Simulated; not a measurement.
In DFT-PBEsol with PAW potentials, Ge in the diamond structure (Fd-3m) relaxes to a = 5.675 Å. Ge has 4 nearest neighbours from 2.46 Å (tetrahedral).

Electronic character: no gap, with almost no states at the Fermi level (zero-gap or semimetallic). The screened hybrid HSE06 puts the gap at 0.77 eV (a hybrid on a coarse mesh can open a false gap in a semimetal). Gap from PBEsol with spin–orbit coupling: none (metallic).

An equation-of-state fit gives a bulk modulus of 67.1 GPa. The relaxed-ion elastic constants in GPa are C11 = 114, C12 = 43.8, C44 = 58.0. The elastic constants imply a Debye temperature near 348 K. The highest mode at Γ lies at 282 cm⁻¹.

Measured, for comparison: gap (eV) 0.79 [static lattice; as given in Anna Miglio, Véronique Brousseau-Couture, Emile Godbout et al., npj Computational Materials (2020), arXiv:2011.12765] against 0.00 (0.00 with spin–orbit coupling); a (Å) 5.644 [static lattice; 0 K; as given in Daniel Mejia-Rodriguez, S. B. Trickey, Physical review. B. (2018), arXiv:1807.09216] against 5.675; B₀ (GPa) 77.3 [static lattice; 0 K; as given in arXiv:2110.11888] against 67.1. The calculation is for a static lattice.

Symmetry was held in the PBEsol relaxation. As this level gives no gap, shear constants depend on the k-mesh and smearing (Fermi–Dirac, 0.1 eV here). As this level gives no gap, phonon frequencies hold no LO–TO term and depend on the k-mesh and smearing (Fermi–Dirac, 0.1 eV here). Spin–orbit coupling is left out wherever it is not named.

Potentials: the earlier of the program's two PAW sets. The files were generated under PBE; for other functionals the program regenerates the frozen cores, and for LDA and PBEsol the local potential too.
